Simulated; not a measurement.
In DFT-r²SCAN with PAW potentials, CuCl in the zinc blende structure (F-43m) relaxes to a = 5.357 Å. Cu has 4 nearest neighbours from 2.32 Å (tetrahedral); Cl has 4 nearest neighbours from 2.32 Å (tetrahedral). Its formation energy from the elements is -0.50 eV/atom, with no fitted shifts.

It is gapped at this level: 0.97 eV (direct). The valence maximum lies at Γ and the conduction minimum at Γ. The screened hybrid HSE06 puts the gap at 2.41 eV. The electron mass is 0.27 mₑ (isotropic).

An equation-of-state fit gives a bulk modulus of 56.8 GPa. The relaxed-ion elastic constants in GPa are C11 = 64.0, C12 = 53.3, C44 = 13.3. The elastic constants imply a Debye temperature near 186 K. Perturbation theory gives ε∞ = 4.50. Letting the ions move raises it to ε0 = 6.95. Born charges are Cu +1.03, Cl -1.03 e. The phonon dispersion is stable (no imaginary branch). Without the LO–TO term the highest mode at Γ lies at 156 cm⁻¹. Bader charges are Cu +0.65, Cl -0.65 e.

Measured, for comparison: gap (eV) 3.39 [0 K or low temperature; 2 K; as given in arXiv:1206.3780] against 0.97; HSE06 2.41; a (Å) 5.409 [0 K or low temperature; extrapolated to low temperature; as given in arXiv:1206.3780] against 5.357; B₀ (GPa) 38.1 [temperature not stated; as given in Abhijith M. Gopakumar, M. K. Gupta, R. Mittal et al., Physical Chemistry Chemical Physics (2017), arXiv:1612.07068] against 56.8. The calculation is for a static lattice.

The r²SCAN relaxation kept the symmetry of its start. The run is not spin-polarised. The references are the lowest solids computed at this level, not always the standard phases (solids in place of the gases).

Potentials: the later of the program's two PAW sets.
